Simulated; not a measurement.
Results of dielectric-dependent PBEsol hybrid (PAW) for B20 (FeSi-type) RuSi.

Run with plane-wave cutoff 460 eV, 6×6×6 k mesh, Fermi–Dirac smearing 0.01 eV, no spin polarisation, scalar-relativistic PAW data made under PBE.

Cell (relaxed with PBEsol):

```yaml
crystal:
  lattice:
    - [4.68947, 0.00000, 0.00000]
    - [0.00000, 4.68947, 0.00000]
    - [0.00000, 0.00000, 4.68947]
  atoms:
    - { symbol: Si, position: [0.16173, 0.33827, 0.66173] }
    - { symbol: Si, position: [0.33827, 0.66173, 0.16173] }
    - { symbol: Si, position: [0.66173, 0.16173, 0.33827] }
    - { symbol: Si, position: [0.83827, 0.83827, 0.83827] }
    - { symbol: Ru, position: [0.86891, 0.63109, 0.36891] }
    - { symbol: Ru, position: [0.63109, 0.36891, 0.86891] }
    - { symbol: Ru, position: [0.36891, 0.86891, 0.63109] }
    - { symbol: Ru, position: [0.13109, 0.13109, 0.13109] }
```

Give the computed band gap, smallest direct gap on the k points sampled and direct gap at Γ.


- band gap = 0.35 eV (on the SCF k mesh)
- smallest direct gap on the k points sampled = 0.41 eV
- direct gap at Γ = 1.49 eV

Measured, for comparison: band gap 0.28 ± 0.03 eV (temperature not stated, no zero-point or thermal correction, resistivity; middle of the range; as tabulated in Tomczak (2018), arXiv:1802.07220).

Note: cell and atoms aren't relaxed at this level (pressure -0.6 GPa).

Spin–orbit coupling is not included.

Computed values are for the static lattice.
